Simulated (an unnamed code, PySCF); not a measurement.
For zinc-blende GaAs, RPBE in the unnamed code (plane waves, PAW) gives:

| Property | Value |
|---|---|
| lattice parameter a | 5.804 Å |
| bulk modulus B0 | 54.8 GPa |
| cohesive energy | 2.75 eV/atom |

Question: What does CCSD(T) (PySCF, GTH pseudopotentials, Gaussian basis) give for the same quantities?

Answer: 
- lattice constant a: 5.731 Å (falls by 1.3 %)
- bulk modulus: 70.6 GPa (rises by 29 %)
- cohesive energy: 3.40 eV/atom (goes up by 0.65 eV/atom)

For comparison: lattice constant a 5.64 Å (measured, static lattice: zero-point anharmonic expansion removed; as tabulated in Mejia-Rodriguez and Trickey (2018), arXiv:1807.09216); bulk modulus 76.7 GPa (measured, 0 K value with the zero-point phonon effect removed; as tabulated in Mejia-Rodriguez and Trickey (2018), arXiv:1807.09216); cohesive energy 3.34 eV/atom (measured, static lattice: zero-point vibration energy added, our sources range from 3.34 to 3.39; as tabulated in Mejia-Rodriguez and Trickey (2018), arXiv:1807.09216).

The CCSD(T) values use local natural orbitals and are extrapolated from small k meshes (at most 4×4×4) and finite basis sets. They also carry the error of the pseudopotentials, so their distance from the measured values isn't that of CCSD(T) alone.

Changes are worked out from the printed values.

Unless a cell is named, each level is at its own relaxed cell (RPBE 24.44, CCSD(T) 23.53 Å³/atom).

The unnamed code's density-functional and Hartree–Fock values are scalar-relativistic unless marked +SOC, with PAW data made under PBE.

The unnamed code is a program for electronic structure.
